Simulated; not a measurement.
Problem. BN (zinc blende, F-43m) is relaxed with DFT-PBE with PAW potentials. What lattice parameters of the conventional cell result?

Solution. a = 3.624 Å.

Problem. Is it a metal or does it have a gap at this level?

Solution. A gap of 4.46 eV, indirect.

Measured, for comparison: gap (eV) 6.20 [room temperature; 300 K; as given in arXiv:1206.3780] against 4.46; a (Å) 3.593 [static lattice; 0 K; as given in Tamar Goldzak, Xiao Wang, Hong-Zhou Ye et al., The Journal of Chemical Physics (2022), arXiv:2208.04865] against 3.624. The calculation is for a static lattice.

The cell was relaxed with PBE under the symmetry of its start.

Potentials: the earlier of the program's two PAW sets.
